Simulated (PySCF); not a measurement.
PySCF input (MN15/def2-TZVPD):

```python
from pyscf import gto, scf, dft

mol = gto.M(
    atom='''
    F    -0.00000000   -0.00000000   -0.09245367
    H     0.00000000    0.00000000    0.83208299
    ''',
    basis='def2-tzvpd',
    charge=0,
    spin=0,
    verbose=4,
)

mf = dft.RKS(mol, xc='mn15').density_fit(auxbasis='def2-universal-jkfit')
mf.grids.level = 4
mf.conv_tol = 1e-9
mf.max_cycle = 100
mf.max_memory = 1500
mf.kernel()
if not mf.converged:
    mf = mf.newton()
    mf.kernel(mf.make_rdm1())
mf.analyze()
```

Output:

```
PySCF version 2.14.0

[INPUT] verbose = 4
[INPUT] num. atoms = 2
[INPUT] num. electrons = 10
[INPUT] charge = 0
[INPUT] spin (= nelec alpha-beta = 2S) = 0
[INPUT] symmetry False subgroup None
[INPUT] Mole.unit = angstrom
[INPUT] Symbol           X                Y                Z      unit          X                Y                Z       unit  Magmom
[INPUT]  1 F      0.000000000000   0.000000000000  -0.092453670000 AA    0.000000000000   0.000000000000  -0.174712115511 Bohr   0.0
[INPUT]  2 H      0.000000000000   0.000000000000   0.832082990000 AA    0.000000000000   0.000000000000   1.572408964009 Bohr   0.0

nuclear repulsion = 5.15133158514234
number of shells = 19
number of NR pGTOs = 66
number of NR cGTOs = 49
basis = def2-tzvpd
ecp = {}

******** <class 'pyscf.df.df_jk.DFRKS'> ********
method = DFRKS
initial guess = minao
damping factor = 0
level_shift factor = 0
DIIS = <class 'pyscf.scf.diis.CDIIS'>
diis_start_cycle = 1
diis_space = 8
diis_damp = 0
SCF conv_tol = 1e-09
SCF conv_tol_grad = None
SCF max_cycles = 100
direct_scf = False
XC library pyscf.dft.libxc version 7.1.2
    S. Lehtola, C. Steigemann, M. J. T. Oliveira, and M. A. L. Marques,  SoftwareX 7, 1–5 (2018)
XC functionals = mn15
    H. S. Yu, X. He, S. L. Li, and D. G. Truhlar,  Chem. Sci. 7, 5032–5051 (2016)
    H. S. Yu, X. He, S. L. Li, and D. G. Truhlar,  Chem. Sci. 7, 5032–5051 (2016)
radial grids:
    Treutler-Ahlrichs [JCP 102, 346 (1995); DOI:10.1063/1.469408] (M4) radial grids

becke partition: Becke, JCP 88, 2547 (1988); DOI:10.1063/1.454033
pruning grids: <function nwchem_prune>
grids dens level: 4
symmetrized grids: False
atomic radii adjust function: <function treutler_atomic_radii_adjust>
small_rho_cutoff = 0
Set gradient conv threshold to 3.16228e-05
Initial guess from minao.
tot grids = 44544
******** <class 'pyscf.df.df.DF'> ********
auxbasis = def2-universal-jkfit
init E= -100.304232774969
  HOMO = -0.543866799485449  LUMO = 0.0206474455285246  gap/eV = 15.36122
cycle= 1 E= -100.365792677679  delta_E= -0.0616  |g|= 0.529  |ddm|= 0.638
  HOMO = -0.349147045331805  LUMO = 0.0576928940930941  gap/eV = 11.07068
cycle= 2 E= -100.339347298231  delta_E= 0.0264  |g|= 0.725  |ddm|= 0.48
  HOMO = -0.475186274006718  LUMO = 0.0467489343026983  gap/eV = 14.20258
cycle= 3 E= -100.409100610437  delta_E= -0.0698  |g|= 0.0276  |ddm|= 0.253
  HOMO = -0.471942373666515  LUMO = 0.0521384382516814  gap/eV = 14.26097
cycle= 4 E= -100.409192326824  delta_E= -9.17e-05  |g|= 0.00498  |ddm|= 0.0104
  HOMO = -0.472900298137584  LUMO = 0.0522919705553875  gap/eV = 14.29121
cycle= 5 E= -100.409195241388  delta_E= -2.91e-06  |g|= 0.000363  |ddm|= 0.00185
  HOMO = -0.472979738476995  LUMO = 0.0523370125126092  gap/eV = 14.29460
cycle= 6 E= -100.409195278526  delta_E= -3.71e-08  |g|= 6.36e-05  |ddm|= 0.000289
  HOMO = -0.472959423063137  LUMO = 0.0523425332593419  gap/eV = 14.29419
cycle= 7 E= -100.409195279465  delta_E= -9.39e-10  |g|= 5.41e-06  |ddm|= 4.89e-05
  HOMO = -0.472957365276894  LUMO = 0.0523422748999423  gap/eV = 14.29413
Extra cycle  E= -100.409195279469  delta_E= -3.92e-12  |g|= 6.42e-06  |ddm|= 8.77e-06
converged SCF energy = -100.409195279469
**** SCF Summaries ****
Total Energy =                        -100.409195279469245
Nuclear Repulsion Energy =               5.151331585142335
One-electron Energy =                 -150.483366680742677
Two-electron Energy =                   44.922839816131095
Two-electron Coulomb Energy =           55.663201199952731
DFT Exchange-Correlation Energy =      -10.740361383821636
HOMO-LUMO gap [eV] =                    14.294131285019002
**** MO energy ****
MO #1   energy= -24.2758982352898  occ= 2
MO #2   energy= -1.23494204168061  occ= 2
MO #3   energy= -0.600000319989142 occ= 2
MO #4   energy= -0.472957365276962 occ= 2
MO #5   energy= -0.472957365276894 occ= 2
MO #6   energy= 0.0523422748999423 occ= 0
MO #7   energy= 0.150322602231538  occ= 0
MO #8   energy= 0.153160479600358  occ= 0
MO #9   energy= 0.15316047960036   occ= 0
MO #10  energy= 0.256634234219215  occ= 0
MO #11  energy= 0.266953951600377  occ= 0
MO #12  energy= 0.266953951600385  occ= 0
MO #13  energy= 0.309004824276907  occ= 0
MO #14  energy= 0.532089616061538  occ= 0
MO #15  energy= 0.532089618152736  occ= 0
MO #16  energy= 0.542452085495087  occ= 0
MO #17  energy= 0.650099869393781  occ= 0
MO #18  energy= 0.650099869393793  occ= 0
MO #19  energy= 0.777756217428784  occ= 0
MO #20  energy= 0.777756217428824  occ= 0
MO #21  energy= 0.785669420191636  occ= 0
MO #22  energy= 0.947409673001864  occ= 0
MO #23  energy= 1.11465354134118   occ= 0
MO #24  energy= 1.77525000538619   occ= 0
MO #25  energy= 1.7752500053863    occ= 0
MO #26  energy= 1.98115869013807   occ= 0
MO #27  energy= 2.25712106372375   occ= 0
MO #28  energy= 2.25712123368077   occ= 0
MO #29  energy= 2.50909302551173   occ= 0
MO #30  energy= 2.5090930255118    occ= 0
MO #31  energy= 2.62946453684181   occ= 0
MO #32  energy= 3.0755330799518    occ= 0
MO #33  energy= 3.29016486050066   occ= 0
MO #34  energy= 3.29016486050078   occ= 0
MO #35  energy= 3.8050681207926    occ= 0
MO #36  energy= 4.53002316410149   occ= 0
MO #37  energy= 6.72916829794513   occ= 0
MO #38  energy= 6.72916915834583   occ= 0
MO #39  energy= 6.77092084373398   occ= 0
MO #40  energy= 6.77092084373406   occ= 0
MO #41  energy= 6.948222663466     occ= 0
MO #42  energy= 6.94822266346605   occ= 0
MO #43  energy= 7.34920892648997   occ= 0
MO #44  energy= 8.26245145300397   occ= 0
MO #45  energy= 8.26245380363431   occ= 0
MO #46  energy= 8.35645864418134   occ= 0
MO #47  energy= 8.35645864418145   occ= 0
MO #48  energy= 8.8755383308856    occ= 0
MO #49  energy= 54.692566138773    occ= 0
 ** Mulliken pop on meta-lowdin orthogonal AOs  **
 ** Mulliken pop  **
pop of  0 F 1s            1.99987
pop of  0 F 2s            1.82431
pop of  0 F 3s            0.00380
pop of  0 F 4s            0.00108
pop of  0 F 5s            0.00029
pop of  0 F 6s            0.00008
pop of  0 F 2px           1.99309
pop of  0 F 2py           1.99309
pop of  0 F 2pz           1.59904
pop of  0 F 3px           0.00075
pop of  0 F 3py           0.00075
pop of  0 F 3pz           0.00219
pop of  0 F 4px           0.00008
pop of  0 F 4py           0.00008
pop of  0 F 4pz           0.00081
pop of  0 F 5px           0.00072
pop of  0 F 5py           0.00072
pop of  0 F 5pz           0.00033
pop of  0 F 3dxy          0.00000
pop of  0 F 3dyz          0.00188
pop of  0 F 3dz^2         0.00625
pop of  0 F 3dxz          0.00188
pop of  0 F 3dx2-y2       0.00000
pop of  0 F 4dxy          0.00000
pop of  0 F 4dyz          0.00054
pop of  0 F 4dz^2         0.00104
pop of  0 F 4dxz          0.00054
pop of  0 F 4dx2-y2       0.00000
pop of  0 F 5dxy          0.00000
pop of  0 F 5dyz          0.00017
pop of  0 F 5dz^2         0.00015
pop of  0 F 5dxz          0.00017
pop of  0 F 5dx2-y2       0.00000
pop of  0 F 4f-3          0.00000
pop of  0 F 4f-2          0.00000
pop of  0 F 4f-1          0.00008
pop of  0 F 4f+0          0.00045
pop of  0 F 4f+1          0.00008
pop of  0 F 4f+2          0.00000
pop of  0 F 4f+3          0.00000
pop of  1 H 1s            0.53917
pop of  1 H 2s            0.01176
pop of  1 H 3s            0.00852
pop of  1 H 2px           0.00257
pop of  1 H 2py           0.00257
pop of  1 H 2pz           0.00075
pop of  1 H 3px           0.00011
pop of  1 H 3py           0.00011
pop of  1 H 3pz           0.00012
 ** Mulliken atomic charges  **
charge of    0F =     -0.43430
charge of    1H =      0.43430
Dipole moment(X, Y, Z, Debye): -0.00000,  0.00000,  1.84400
```
